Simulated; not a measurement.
# CHSi (doublet): wB97M-V, B2PLYP over a scan of the distance Si1–H3, 6-31G

Aim: run CHSi (doublet) with these functionals over a scan of the distance Si1–H3, and hold them against the top wave-function level at the same points.

The runs use an electronic-structure code, Gaussian basis; 6-31G, all electrons in the functionals, frozen cores in the correlation of double hybrids and RPA.

Plan: wB97M-V, B2PLYP, at 1.225 Å; 1.331 Å; 1.500 Å; 1.667 Å; 1.817 Å; 2.120 Å; 2.368 Å; 2.730 Å; 3.285 Å; 4.045 Å; 4.998 Å.

24 further runs of the same task are left out: 5 for a known fault of the program, 16 that didn't finish, 3 set aside as unsound or not needed.

## Step 1: The system

The geometry derives from a PBE0/def2-TZVP stationary point (not a proven minimum). One bond is set to the value named and the two fragments are kept rigid.

3 atoms, charge 0, spin multiplicity 2.

Atoms are counted from 1 here; the program's logs count them from 0.

Bond lengths: Si1–C2 1.726 Å, Si1–H3 1.500 Å. Angles: C2–Si1–H3 180.0°.

No dispersion term is added; wB97M-V holds VV10 nonlocal correlation.

The geometry shown and the zero of energy belong to the point 1.500 Å. The yardstick, FCI, and other wave-function levels (R restricted, U unrestricted, valence and pair active spaces) come from earlier runs.

## Step 2: wB97M-V, 1.225 Å

in.yaml

```yaml
crystal:
  periodic: [false, false, false]
  atoms:
    - {symbol: Si, position_ang: [0.000000, 0.000000, 0.167090]}
    - {symbol: C, position_ang: [0.000000, 0.000000, -1.559180]}
    - {symbol: H, position_ang: [0.000000, 0.000000, 1.392090]}
basis:
  gaussian: {orbitals: 6-31G}
magnetization: {spin_polarized: true, initial_magnetization: 1}
hamiltonian: {xc: {name: wB97M-V}}
output: {orbitals: {seedname: orbitals}}
```

The run is started by

```console
> dft run in.yaml --threads 1 --pin off --events-out ev --progress --plain --max-ram 2393MiB
```

What it wrote, cut to the lines that bear on the results:

```text
Functional definition: wB97M-V
  name "wB97M-V"
  cite "Mardirossian & Head-Gordon, J. Chem. Phys. 144, 214110 (2016) doi:10.1063/1.4952647"
  cite "Becke, J. Chem. Phys. 107, 8554 (1997) doi:10.1063/1.475007"
  cite "Vydrov & Van Voorhis, J. Chem. Phys. 133, 244103 (2010) doi:10.1063/1.3521275"
  # Of w^i u^j: cxij and so on, Table III.
[...]
  gx(w, u) = 1 - cx + cx01*u + cx10*w
  gss(w, u) = css00 + css04*u^4 + css10*w + css20*w^2 + css43*w^4*u^3
  gos(w, u) = cos00 + cos10*w + (cos20 + cos21*u)*w^2 + (cos60 + cos61*u)*w^6
[...]
      + integral(e_c_pw_mod_opposite_spin*gos(b97_w_opposite, b97_u_opposite)) + vv10(b, c)
299 factors; integrals over basis functions are off by at most 1.1e-4 eV
116 factors; integrals over basis functions are off by at most 4.2e-6 eV
[...]
mean field -8920.46994481 eV, -327.8212239601 hartree, gradient 1.9e-5 eV, S^2 0.752665; 3 other end points of the search recorded, 0 dependent functions left out
reference -8920.46997592 eV, -327.8212251034 hartree; 11, 10 occupied and 13, 14 virtual orbitals, 299 factors
Total energy: -8920.46997592 eV, -327.8212251034 hartree
```

Run time: 4.3 s. Hardware: 1 thread of Arm Neoverse V1, shared host.

From the report: ⟨S²⟩ of the determinant 0.753 (pure doublet: 0.75).

## Step 3: wB97M-V, 1.331 Å

in.yaml

```yaml
crystal:
  periodic: [false, false, false]
  atoms:
    - {symbol: Si, position_ang: [0.000000, 0.000000, 0.131757]}
    - {symbol: C, position_ang: [0.000000, 0.000000, -1.594513]}
    - {symbol: H, position_ang: [0.000000, 0.000000, 1.462757]}
basis:
  gaussian: {orbitals: 6-31G}
magnetization: {spin_polarized: true, initial_magnetization: 1}
hamiltonian: {xc: {name: wB97M-V}}
output: {orbitals: {seedname: orbitals}}
```

Launched as before.

What it wrote, cut to the lines that bear on the results:

```text
Functional definition: wB97M-V
  name "wB97M-V"
  cite "Mardirossian & Head-Gordon, J. Chem. Phys. 144, 214110 (2016) doi:10.1063/1.4952647"
  cite "Becke, J. Chem. Phys. 107, 8554 (1997) doi:10.1063/1.475007"
  cite "Vydrov & Van Voorhis, J. Chem. Phys. 133, 244103 (2010) doi:10.1063/1.3521275"
  # Of w^i u^j: cxij and so on, Table III.
[...]
  gx(w, u) = 1 - cx + cx01*u + cx10*w
  gss(w, u) = css00 + css04*u^4 + css10*w + css20*w^2 + css43*w^4*u^3
  gos(w, u) = cos00 + cos10*w + (cos20 + cos21*u)*w^2 + (cos60 + cos61*u)*w^6
[...]
      + integral(e_c_pw_mod_opposite_spin*gos(b97_w_opposite, b97_u_opposite)) + vv10(b, c)
299 factors; integrals over basis functions are off by at most 1.4e-4 eV
116 factors; integrals over basis functions are off by at most 4.2e-6 eV
[...]
mean field -8921.13451098 eV, -327.8456463162 hartree, gradient 2.1e-5 eV, S^2 0.753012; 3 other end points of the search recorded, 0 dependent functions left out
reference -8921.13454199 eV, -327.8456474561 hartree; 11, 10 occupied and 13, 14 virtual orbitals, 299 factors
Total energy: -8921.13454199 eV, -327.8456474561 hartree
```

Run time: 4 s. Hardware: 1 thread of Arm Neoverse V1, shared host.

From the report: ⟨S²⟩ of the determinant 0.753 (pure doublet: 0.75).

## Step 4: wB97M-V, 1.500 Å

in.yaml

```yaml
crystal:
  periodic: [false, false, false]
  atoms:
    - {symbol: Si, position_ang: [0.000000, 0.000000, 0.075579]}
    - {symbol: C, position_ang: [0.000000, 0.000000, -1.650691]}
    - {symbol: H, position_ang: [0.000000, 0.000000, 1.575112]}
basis:
  gaussian: {orbitals: 6-31G}
magnetization: {spin_polarized: true, initial_magnetization: 1}
hamiltonian: {xc: {name: wB97M-V}}
output: {forces: true, orbitals: {seedname: orbitals}}
```

The command is unchanged.

What it wrote, cut to the lines that bear on the results:

```text
Functional definition: wB97M-V
  name "wB97M-V"
  cite "Mardirossian & Head-Gordon, J. Chem. Phys. 144, 214110 (2016) doi:10.1063/1.4952647"
  cite "Becke, J. Chem. Phys. 107, 8554 (1997) doi:10.1063/1.475007"
  cite "Vydrov & Van Voorhis, J. Chem. Phys. 133, 244103 (2010) doi:10.1063/1.3521275"
  # Of w^i u^j: cxij and so on, Table III.
[...]
  gx(w, u) = 1 - cx + cx01*u + cx10*w
  gss(w, u) = css00 + css04*u^4 + css10*w + css20*w^2 + css43*w^4*u^3
  gos(w, u) = cos00 + cos10*w + (cos20 + cos21*u)*w^2 + (cos60 + cos61*u)*w^6
[...]
      + integral(e_c_pw_mod_opposite_spin*gos(b97_w_opposite, b97_u_opposite)) + vv10(b, c)
299 factors; integrals over basis functions are off by at most 1.6e-4 eV
116 factors; integrals over basis functions are off by at most 4.2e-6 eV
[...]
mean field -8921.42828885 eV, -327.8564424539 hartree, gradient 3.6e-5 eV, S^2 0.753815; 3 other end points of the search recorded, 0 dependent functions left out
[...]
reference -8921.42831974 eV, -327.8564435893 hartree; 11, 10 occupied and 13, 14 virtual orbitals, 299 factors
Total energy: -8921.42831974 eV, -327.8564435893 hartree
Atom 0 at     0.000000     0.000000     0.075579 Å, force     0.000000    -0.000000     1.308879 eV/Å
Atom 1 at     0.000000     0.000000    -1.650691 Å, force     0.000000    -0.000000    -1.200324 eV/Å
Atom 2 at     0.000000     0.000000     1.575112 Å, force    -0.000000     0.000000    -0.108555 eV/Å
Dipole moment:    -0.000000     0.000000     0.689148 e Å
```

It took 4.9 s on 1 thread of Arm Neoverse V1, shared host.

From the report: ⟨S²⟩ of the determinant 0.754 (pure doublet: 0.75).

## Step 5: wB97M-V, 1.667 Å

in.yaml

```yaml
crystal:
  periodic: [false, false, false]
  atoms:
    - {symbol: Si, position_ang: [0.000000, 0.000000, 0.019757]}
    - {symbol: C, position_ang: [0.000000, 0.000000, -1.706513]}
    - {symbol: H, position_ang: [0.000000, 0.000000, 1.686757]}
basis:
  gaussian: {orbitals: 6-31G}
magnetization: {spin_polarized: true, initial_magnetization: 1}
hamiltonian: {xc: {name: wB97M-V}}
output: {forces: true, orbitals: {seedname: orbitals}}
```

Launched as before.

What it wrote, cut to the lines that bear on the results:

```text
Functional definition: wB97M-V
  name "wB97M-V"
  cite "Mardirossian & Head-Gordon, J. Chem. Phys. 144, 214110 (2016) doi:10.1063/1.4952647"
  cite "Becke, J. Chem. Phys. 107, 8554 (1997) doi:10.1063/1.475007"
  cite "Vydrov & Van Voorhis, J. Chem. Phys. 133, 244103 (2010) doi:10.1063/1.3521275"
  # Of w^i u^j: cxij and so on, Table III.
[...]
  gx(w, u) = 1 - cx + cx01*u + cx10*w
  gss(w, u) = css00 + css04*u^4 + css10*w + css20*w^2 + css43*w^4*u^3
  gos(w, u) = cos00 + cos10*w + (cos20 + cos21*u)*w^2 + (cos60 + cos61*u)*w^6
[...]
      + integral(e_c_pw_mod_opposite_spin*gos(b97_w_opposite, b97_u_opposite)) + vv10(b, c)
299 factors; integrals over basis functions are off by at most 1.6e-4 eV
116 factors; integrals over basis functions are off by at most 4.2e-6 eV
[...]
mean field -8921.22557759 eV, -327.8489929525 hartree, gradient 3.4e-5 eV, S^2 0.755641; 3 other end points of the search recorded, 0 dependent functions left out
[...]
reference -8921.22560835 eV, -327.8489940829 hartree; 11, 10 occupied and 13, 14 virtual orbitals, 299 factors
Total energy: -8921.22560835 eV, -327.8489940829 hartree
Atom 0 at     0.000000     0.000000     0.019757 Å, force     0.000000     0.000000     3.337687 eV/Å
Atom 1 at     0.000000     0.000000    -1.706513 Å, force     0.000000    -0.000000    -1.289002 eV/Å
Atom 2 at     0.000000     0.000000     1.686757 Å, force     0.000000    -0.000000    -2.048685 eV/Å
Dipole moment:    -0.000000    -0.000000     0.642218 e Å
```

Run time: 5.5 s. Hardware: 1 thread of Arm Neoverse V1, shared host.

From the report: ⟨S²⟩ of the determinant 0.756 (pure doublet: 0.75).

From 1.500 Å: +4.7 kcal/mol.

## Step 6: wB97M-V, 1.817 Å

in.yaml

```yaml
crystal:
  periodic: [false, false, false]
  atoms:
    - {symbol: Si, position_ang: [0.000000, 0.000000, -0.030243]}
    - {symbol: C, position_ang: [0.000000, 0.000000, -1.756513]}
    - {symbol: H, position_ang: [0.000000, 0.000000, 1.786757]}
basis:
  gaussian: {orbitals: 6-31G}
magnetization: {spin_polarized: true, initial_magnetization: 1}
hamiltonian: {xc: {name: wB97M-V}}
output: {orbitals: {seedname: orbitals}}
```

The command is unchanged.

What it wrote, cut to the lines that bear on the results:

```text
Functional definition: wB97M-V
  name "wB97M-V"
  cite "Mardirossian & Head-Gordon, J. Chem. Phys. 144, 214110 (2016) doi:10.1063/1.4952647"
  cite "Becke, J. Chem. Phys. 107, 8554 (1997) doi:10.1063/1.475007"
  cite "Vydrov & Van Voorhis, J. Chem. Phys. 133, 244103 (2010) doi:10.1063/1.3521275"
  # Of w^i u^j: cxij and so on, Table III.
[...]
  gx(w, u) = 1 - cx + cx01*u + cx10*w
  gss(w, u) = css00 + css04*u^4 + css10*w + css20*w^2 + css43*w^4*u^3
  gos(w, u) = cos00 + cos10*w + (cos20 + cos21*u)*w^2 + (cos60 + cos61*u)*w^6
[...]
      + integral(e_c_pw_mod_opposite_spin*gos(b97_w_opposite, b97_u_opposite)) + vv10(b, c)
299 factors; integrals over basis functions are off by at most 1.4e-4 eV
116 factors; integrals over basis functions are off by at most 4.2e-6 eV
[...]
mean field -8920.85545907 eV, -327.8353913478 hartree, gradient 2.9e-5 eV, S^2 0.761345; 3 other end points of the search recorded, 0 dependent functions left out
reference -8920.85548964 eV, -327.8353924712 hartree; 11, 10 occupied and 13, 14 virtual orbitals, 299 factors
Total energy: -8920.85548964 eV, -327.8353924712 hartree
```

Wall time 5.5 s (1 thread of Arm Neoverse V1, shared host).

From the report: ⟨S²⟩ of the determinant 0.761 (pure doublet: 0.75).

From 1.500 Å: +13.2 kcal/mol.

## Step 7: wB97M-V, 2.120 Å

in.yaml

```yaml
crystal:
  periodic: [false, false, false]
  atoms:
    - {symbol: Si, position_ang: [0.000000, 0.000000, -0.131243]}
    - {symbol: C, position_ang: [0.000000, 0.000000, -1.857513]}
    - {symbol: H, position_ang: [0.000000, 0.000000, 1.988757]}
basis:
  gaussian: {orbitals: 6-31G}
magnetization: {spin_polarized: true, initial_magnetization: 1}
hamiltonian: {xc: {name: wB97M-V}}
output: {forces: true, orbitals: {seedname: orbitals}}
```

The command is unchanged.

What it wrote, cut to the lines that bear on the results:

```text
Functional definition: wB97M-V
  name "wB97M-V"
  cite "Mardirossian & Head-Gordon, J. Chem. Phys. 144, 214110 (2016) doi:10.1063/1.4952647"
  cite "Becke, J. Chem. Phys. 107, 8554 (1997) doi:10.1063/1.475007"
  cite "Vydrov & Van Voorhis, J. Chem. Phys. 133, 244103 (2010) doi:10.1063/1.3521275"
  # Of w^i u^j: cxij and so on, Table III.
[...]
  gx(w, u) = 1 - cx + cx01*u + cx10*w
  gss(w, u) = css00 + css04*u^4 + css10*w + css20*w^2 + css43*w^4*u^3
  gos(w, u) = cos00 + cos10*w + (cos20 + cos21*u)*w^2 + (cos60 + cos61*u)*w^6
[...]
      + integral(e_c_pw_mod_opposite_spin*gos(b97_w_opposite, b97_u_opposite)) + vv10(b, c)
299 factors; integrals over basis functions are off by at most 1.6e-4 eV
116 factors; integrals over basis functions are off by at most 5.4e-6 eV
[...]
mean field -8920.02386815 eV, -327.8048309451 hartree, gradient 2.9e-5 eV, S^2 1.097558; 5 other end points of the search recorded, 0 dependent functions left out
[...]
reference -8920.02389837 eV, -327.8048320556 hartree; 11, 10 occupied and 13, 14 virtual orbitals, 299 factors
Total energy: -8920.02389837 eV, -327.8048320556 hartree
Atom 0 at     0.000000     0.000000    -0.131243 Å, force     0.000000     0.000000     3.646445 eV/Å
Atom 1 at     0.000000     0.000000    -1.857513 Å, force     0.000000    -0.000000    -1.501835 eV/Å
Atom 2 at     0.000000     0.000000     1.988757 Å, force    -0.000000    -0.000000    -2.144611 eV/Å
Dipole moment:     0.000000     0.000000     0.421074 e Å
```

Wall time 8.5 s (1 thread of Arm Neoverse V1, shared host).

From the report: ⟨S²⟩ of the determinant 1.098 (pure doublet: 0.75).

From 1.500 Å: +32.4 kcal/mol.

## Step 8: wB97M-V, 2.368 Å

in.yaml

```yaml
crystal:
  periodic: [false, false, false]
  atoms:
    - {symbol: Si, position_ang: [0.000000, 0.000000, -0.213910]}
    - {symbol: C, position_ang: [0.000000, 0.000000, -1.940180]}
    - {symbol: H, position_ang: [0.000000, 0.000000, 2.154090]}
basis:
  gaussian: {orbitals: 6-31G}
magnetization: {spin_polarized: true, initial_magnetization: 1}
hamiltonian: {xc: {name: wB97M-V}}
output: {orbitals: {seedname: orbitals}}
```

Launched as before.

What it wrote, cut to the lines that bear on the results:

```text
Functional definition: wB97M-V
  name "wB97M-V"
  cite "Mardirossian & Head-Gordon, J. Chem. Phys. 144, 214110 (2016) doi:10.1063/1.4952647"
  cite "Becke, J. Chem. Phys. 107, 8554 (1997) doi:10.1063/1.475007"
  cite "Vydrov & Van Voorhis, J. Chem. Phys. 133, 244103 (2010) doi:10.1063/1.3521275"
  # Of w^i u^j: cxij and so on, Table III.
[...]
  gx(w, u) = 1 - cx + cx01*u + cx10*w
  gss(w, u) = css00 + css04*u^4 + css10*w + css20*w^2 + css43*w^4*u^3
  gos(w, u) = cos00 + cos10*w + (cos20 + cos21*u)*w^2 + (cos60 + cos61*u)*w^6
[...]
      + integral(e_c_pw_mod_opposite_spin*gos(b97_w_opposite, b97_u_opposite)) + vv10(b, c)
299 factors; integrals over basis functions are off by at most 1.2e-4 eV
116 factors; integrals over basis functions are off by at most 7.1e-6 eV
[...]
mean field -8919.67082169 eV, -327.7918567269 hartree, gradient 1.5e-5 eV, S^2 1.525336; 9 other end points of the search recorded, 0 dependent functions left out
reference -8919.67085200 eV, -327.7918578411 hartree; 11, 10 occupied and 13, 14 virtual orbitals, 299 factors
Total energy: -8919.67085200 eV, -327.7918578411 hartree
```

It took 18 s on 1 thread of Arm Neoverse V1, shared host.

From the report: ⟨S²⟩ of the determinant 1.525 (pure doublet: 0.75). The determinant is far from a pure spin state, so its energy mixes those of several spin states (harmless only where they are near-degenerate, as at dissociation).

From 1.500 Å: +40.5 kcal/mol.

## Step 9: wB97M-V, 2.730 Å

in.yaml

```yaml
crystal:
  periodic: [false, false, false]
  atoms:
    - {symbol: Si, position_ang: [0.000000, 0.000000, -0.334577]}
    - {symbol: C, position_ang: [0.000000, 0.000000, -2.060847]}
    - {symbol: H, position_ang: [0.000000, 0.000000, 2.395423]}
basis:
  gaussian: {orbitals: 6-31G}
magnetization: {spin_polarized: true, initial_magnetization: 1}
hamiltonian: {xc: {name: wB97M-V}}
output: {forces: true, orbitals: {seedname: orbitals}}
```

Launched as before.

What it wrote, cut to the lines that bear on the results:

```text
Functional definition: wB97M-V
  name "wB97M-V"
  cite "Mardirossian & Head-Gordon, J. Chem. Phys. 144, 214110 (2016) doi:10.1063/1.4952647"
  cite "Becke, J. Chem. Phys. 107, 8554 (1997) doi:10.1063/1.475007"
  cite "Vydrov & Van Voorhis, J. Chem. Phys. 133, 244103 (2010) doi:10.1063/1.3521275"
  # Of w^i u^j: cxij and so on, Table III.
[...]
  gx(w, u) = 1 - cx + cx01*u + cx10*w
  gss(w, u) = css00 + css04*u^4 + css10*w + css20*w^2 + css43*w^4*u^3
  gos(w, u) = cos00 + cos10*w + (cos20 + cos21*u)*w^2 + (cos60 + cos61*u)*w^6
[...]
      + integral(e_c_pw_mod_opposite_spin*gos(b97_w_opposite, b97_u_opposite)) + vv10(b, c)
299 factors; integrals over basis functions are off by at most 9.4e-5 eV
116 factors; integrals over basis functions are off by at most 1.0e-5 eV
[...]
mean field -8919.50098099 eV, -327.7856151965 hartree, gradient 5.8e-6 eV, S^2 1.723678; 10 other end points of the search recorded, 0 dependent functions left out
[...]
reference -8919.50101144 eV, -327.7856163155 hartree; 11, 10 occupied and 13, 14 virtual orbitals, 299 factors
Total energy: -8919.50101144 eV, -327.7856163155 hartree
Atom 0 at     0.000000     0.000000    -0.334577 Å, force    -0.000000     0.000000     1.402032 eV/Å
Atom 1 at     0.000000     0.000000    -2.060847 Å, force     0.000000    -0.000000    -1.174798 eV/Å
Atom 2 at     0.000000     0.000000     2.395423 Å, force    -0.000000    -0.000000    -0.227234 eV/Å
Dipole moment:     0.000000     0.000000     0.254655 e Å
```

It took 23 s on 1 thread of Arm Neoverse V1, shared host.

From the report: ⟨S²⟩ of the determinant 1.724 (pure doublet: 0.75). The determinant is far from a pure spin state, so its energy mixes those of several spin states (harmless only where they are near-degenerate, as at dissociation).

From 1.500 Å: +44.4 kcal/mol.

## Step 10: wB97M-V, 3.285 Å

in.yaml

```yaml
crystal:
  periodic: [false, false, false]
  atoms:
    - {symbol: Si, position_ang: [0.000000, 0.000000, -0.519577]}
    - {symbol: C, position_ang: [0.000000, 0.000000, -2.245847]}
    - {symbol: H, position_ang: [0.000000, 0.000000, 2.765423]}
basis:
  gaussian: {orbitals: 6-31G}
magnetization: {spin_polarized: true, initial_magnetization: 1}
hamiltonian: {xc: {name: wB97M-V}}
output: {forces: true, orbitals: {seedname: orbitals}}
```

The command is unchanged.

What it wrote, cut to the lines that bear on the results:

```text
Functional definition: wB97M-V
  name "wB97M-V"
  cite "Mardirossian & Head-Gordon, J. Chem. Phys. 144, 214110 (2016) doi:10.1063/1.4952647"
  cite "Becke, J. Chem. Phys. 107, 8554 (1997) doi:10.1063/1.475007"
  cite "Vydrov & Van Voorhis, J. Chem. Phys. 133, 244103 (2010) doi:10.1063/1.3521275"
  # Of w^i u^j: cxij and so on, Table III.
[...]
  gx(w, u) = 1 - cx + cx01*u + cx10*w
  gss(w, u) = css00 + css04*u^4 + css10*w + css20*w^2 + css43*w^4*u^3
  gos(w, u) = cos00 + cos10*w + (cos20 + cos21*u)*w^2 + (cos60 + cos61*u)*w^6
[...]
      + integral(e_c_pw_mod_opposite_spin*gos(b97_w_opposite, b97_u_opposite)) + vv10(b, c)
299 factors; integrals over basis functions are off by at most 1.6e-4 eV
116 factors; integrals over basis functions are off by at most 1.7e-5 eV
[...]
mean field -8919.44651224 eV, -327.7836135069 hartree, gradient 1.8e-6 eV, S^2 1.792904; 14 other end points of the search recorded, 0 dependent functions left out
[...]
reference -8919.44654287 eV, -327.7836146326 hartree; 11, 10 occupied and 13, 14 virtual orbitals, 299 factors
Total energy: -8919.44654287 eV, -327.7836146326 hartree
Atom 0 at     0.000000     0.000000    -0.519577 Å, force    -0.000000    -0.000000     1.083996 eV/Å
Atom 1 at     0.000000     0.000000    -2.245847 Å, force     0.000000     0.000000    -1.055938 eV/Å
Atom 2 at     0.000000     0.000000     2.765423 Å, force     0.000000     0.000000    -0.028058 eV/Å
Dipole moment:     0.000000    -0.000000     0.255996 e Å
```

Run time: 41 s. Hardware: 1 thread of Arm Neoverse V1, shared host.

From the report: ⟨S²⟩ of the determinant 1.793 (pure doublet: 0.75). The determinant is far from a pure spin state, so its energy mixes those of several spin states (harmless only where they are near-degenerate, as at dissociation).

From 1.500 Å: +45.7 kcal/mol.

## Step 11: wB97M-V, 4.045 Å

in.yaml

```yaml
crystal:
  periodic: [false, false, false]
  atoms:
    - {symbol: Si, position_ang: [0.000000, 0.000000, 0.772910]}
    - {symbol: C, position_ang: [0.000000, 0.000000, 2.499180]}
    - {symbol: H, position_ang: [0.000000, 0.000000, -3.272090]}
basis:
  gaussian: {orbitals: 6-31G}
magnetization: {spin_polarized: true, initial_magnetization: 1}
hamiltonian: {xc: {name: wB97M-V}}
output: {orbitals: {seedname: orbitals}}
```

The command is unchanged.

What it wrote, cut to the lines that bear on the results:

```text
Functional definition: wB97M-V
  name "wB97M-V"
  cite "Mardirossian & Head-Gordon, J. Chem. Phys. 144, 214110 (2016) doi:10.1063/1.4952647"
  cite "Becke, J. Chem. Phys. 107, 8554 (1997) doi:10.1063/1.475007"
  cite "Vydrov & Van Voorhis, J. Chem. Phys. 133, 244103 (2010) doi:10.1063/1.3521275"
  # Of w^i u^j: cxij and so on, Table III.
[...]
  gx(w, u) = 1 - cx + cx01*u + cx10*w
  gss(w, u) = css00 + css04*u^4 + css10*w + css20*w^2 + css43*w^4*u^3
  gos(w, u) = cos00 + cos10*w + (cos20 + cos21*u)*w^2 + (cos60 + cos61*u)*w^6
[...]
      + integral(e_c_pw_mod_opposite_spin*gos(b97_w_opposite, b97_u_opposite)) + vv10(b, c)
300 factors; integrals over basis functions are off by at most 9.5e-5 eV
116 factors; integrals over basis functions are off by at most 2.8e-5 eV
[...]
mean field -8919.43929652 eV, -327.7833483339 hartree, gradient 1.9e-6 eV, S^2 1.807323; 18 other end points of the search recorded, 0 dependent functions left out
reference -8919.43932957 eV, -327.7833495485 hartree; 11, 10 occupied and 13, 14 virtual orbitals, 300 factors
Total energy: -8919.43932957 eV, -327.7833495485 hartree
```

Run time: 58 s. Hardware: 1 thread of Arm Neoverse V1, shared host.

From the report: ⟨S²⟩ of the determinant 1.807 (pure doublet: 0.75). The determinant is far from a pure spin state, so its energy mixes those of several spin states (harmless only where they are near-degenerate, as at dissociation).

From 1.500 Å: +45.9 kcal/mol.

(Part 1 of 2 ends here.)
